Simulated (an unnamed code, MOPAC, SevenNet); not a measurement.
## Ladder of methods for the equilibrium lattice constant a of chalcopyrite ZnSiP₂

Reference value: 5.399 Å (measured, 293 K, not corrected to a static lattice; as tabulated in Martinez et al. (2015), arXiv:1506.05371).

```json
[
 {"level (code)": "PM3 semi-empirical Hartree-Fock (MOPAC)", "value (Å)": "5.374", "difference (%)": "-0.46"},
 {"level (code)": "SevenNet-0", "value (Å)": "5.418", "difference (%)": "+0.35"},
 {"level (code)": "LDA (unnamed code)", "value (Å)": "5.306", "difference (%)": "-1.72"},
 {"level (code)": "PBE (unnamed code)", "value (Å)": "5.418", "difference (%)": "+0.35"},
 {"level (code)": "rVV10 (unnamed code)", "value (Å)": "5.435", "difference (%)": "+0.67"},
 {"level (code)": "r²SCAN (unnamed code)", "value (Å)": "5.377", "difference (%)": "-0.41"},
 {"level (code)": "HSE06 (unnamed code)", "value (Å)": "5.402", "difference (%)": "+0.06"}
]
```

The reference is not for a static lattice or low temperature, so close values are not ranked against it.

The measured value isn't corrected to a static lattice, so vibrations enter the comparison.  PM3 semi-empirical Hartree-Fock (MOPAC): the method was fitted mainly to molecules. PM3 semi-empirical Hartree-Fock (MOPAC): the run uses a supercell at the zone centre in place of a k mesh. Cutoffs and k meshes differ between the levels. The unnamed code's density-functional and Hartree–Fock values are scalar-relativistic unless marked +SOC, with PAW data made under PBE.

Machine-learned potentials (SevenNet-0) are trained on DFT data: a solid inside that data is no test of them.

Differences are worked out from the printed values.

The unnamed code is an electronic-structure program.
